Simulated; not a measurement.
## Where PBE holds and where it fails for bcc Cs

Programs: an electronic-structure code.

For which of these properties of bcc Cs does PBE miss the measurement, in which direction and by how much: lattice constant a, bulk modulus, cohesive energy, elastic constant C11, elastic constant C44?

PBE is well off the measurement for the lattice constant a (+2.04 %, at least halved by PBEsol). It does well for the bulk modulus (-4.8 %). In between: cohesive energy (-0.10 eV/atom). The elastic constants C11 (-15.4 %) and C44 (-12.5 %) come out low, but the values are too small and too coarsely rounded to say how badly PBE misses them.

```json
[
 {"property": "lattice constant a (Å)", "PBE": "6.162", "LDA": "5.766", "PBEsol": "6.012", "HSE06": "6.247", "reference": "6.039", "PBE less reference": "+2.04 %"},
 {"property": "bulk modulus (GPa)", "PBE": "2.0", "LDA": "2.4", "PBEsol": "2.1", "HSE06": "1.9", "reference": "2.1", "PBE less reference": "-4.8 %"},
 {"property": "cohesive energy (eV/atom)", "PBE": "0.71", "LDA": "0.87", "PBEsol": "0.78", "HSE06": "0.69", "reference": "0.81", "PBE less reference": "-0.10 eV/atom"},
 {"property": "elastic constant C11 (GPa)", "PBE": "2.2", "LDA": "2.8", "PBEsol": "2.3", "HSE06": "2.1", "reference": "2.6*", "PBE less reference": "-15.4 %"},
 {"property": "elastic constant C44 (GPa)", "PBE": "1.4", "LDA": "1.7", "PBEsol": "1.5", "HSE06": "1.2", "reference": "1.6*", "PBE less reference": "-12.5 %"},
 {"property": "polycrystal shear modulus (GPa)", "PBE": "0.6", "LDA": "0.8", "PBEsol": "0.7", "HSE06": "0.5", "reference": "–", "PBE less reference": "–"}
]
```

No measured value is used for the Voigt–Reuss–Hill shear modulus: PBE gives 0.6 GPa and HSE06 0.5 GPa, too close at this rounding for a meaningful percentage.

A star marks values at room or unstated temperature without corrections; heat and zero-point motion as a rule enlarge cells and lower moduli and gaps.

Called good within 11.1 % for the bulk modulus.

Called well off clearly beyond 0.50 % for the lattice constant a, 22 % for the bulk modulus, 0.20 eV/atom for the cohesive energy (bounds picked here from the quality of each reference). For the elastic constants C11 and C44 only the direction is called: their references are uncorrected, and a correction to a static lattice would as a rule widen the miss.

The references are measured values: lattice constant a corrected to a static lattice, bulk modulus corrected to a static lattice, cohesive energy corrected to a static lattice, elastic constant C11 unstated, elastic constant C44 unstated.

Unless a row names a cell, each level is at its own relaxed cell. The percentages for the moduli are taken from the rounded values shown, so they are only rough: Cs is so soft that the last digit is worth several per cent.

Caveats: hybrids on metals are sensitive to the k mesh (HSE06). The program's density-functional and Hartree–Fock values are scalar-relativistic unless marked +SOC, with PAW data made under PBE.

References as tabulated in arXiv:1601.06701; Csonka et al. (2009), arXiv:0903.4037; Levämäki et al. (2014), arXiv:1402.3671; Mejia-Rodriguez and Trickey (2018), arXiv:1807.09216.
